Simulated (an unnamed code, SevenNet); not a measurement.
## How well does each level of theory give the elastic constant C33 of 1T (CdI2-type) TiS2?

Reference value: 54.6 ± 5 GPa (measured, temperature not stated, no zero-point or thermal correction; as tabulated in Björkman et al. (2012), arXiv:1206.3542).

```csv
level (code),value (GPa),cell (Å³/atom),difference (%)
SevenNet-0,5.37,22.93,-90
SevenNet-l3i5,2.94,21.89,-95
LDA (unnamed code),60.6,17.27,+11.0
PBE (unnamed code),2.52,22.15,-95
PBEsol (unnamed code),29.8,18.28,-45
PBE-D3(BJ) (unnamed code),54.9,18.01,+0.5
PBE-D4 (unnamed code),39.5,18.56,-28
```

Leaving aside the machine-learned potentials SevenNet-0 and SevenNet-l3i5 (see below): The reference's temperature isn't stated, so close values are not ranked against it. Off by more than 25 %, or 35 % on the side where a correction would as a rule narrow the miss (bounds picked here): PBE (-95 %), PBEsol (-45 %), PBE-D4 (-28 %). Within the reference's own bar: PBE-D3(BJ).

The reference isn't brought to a static lattice, while the calculations are for one, so the differences are not the levels' errors alone. A static lattice is as a rule stiffer than a warm one, by over a tenth in soft solids.  SevenNet-0, SevenNet-l3i5: trained on PBE and PBE+U data without a dispersion term, they give widely spaced layers and a very small C33, as PBE itself does. LDA: LDA has no dispersion term either, though it tends to give short spacings of layers, chains or molecules. PBE, PBEsol: the cell comes from a level without a dispersion term, which matters for the spacing of layers, chains or molecules. PBE-D3(BJ), PBE-D4: the dispersion coefficients are held fixed in the derivatives. Each level is taken at its own relaxed cell. The unnamed code's density-functional and Hartree–Fock values are scalar-relativistic unless marked +SOC, with PAW data made under PBE.

Machine-learned potentials (SevenNet-0, SevenNet-l3i5) are trained on DFT data: a solid inside that data is no test of them.

Differences are worked out from the printed values.

The unnamed code is a first-principles code.
